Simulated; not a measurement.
Antifluorite Mg₂Ge

Computed with r²SCAN50 (plane waves, PAW).

Numerical settings: plane-wave cutoff 520 eV, 8×8×8 k mesh, Fermi–Dirac smearing 0.01 eV, scalar-relativistic PAW data made under PBE.

Cell: measured lattice: a = b = c = 6.3849 Å, α = β = γ = 90.00°.

For antifluorite Mg₂Ge, the band gap is 2.15 eV (on the SCF k mesh) (indirect) and the smallest direct gap on the k points sampled comes out as 3.53 eV.

Measured, for comparison: band gap 0.74 eV (temperature not stated, not corrected to a static lattice, indirect, Γ–X; as tabulated in Ryu et al. (2019), arXiv:1905.06140).

Note: cell and atoms aren't relaxed at this level (pressure -1.3 GPa).

Spin–orbit coupling is not included.

Static lattice: no zero-point or thermal effects.

The program is a code for electronic structure.
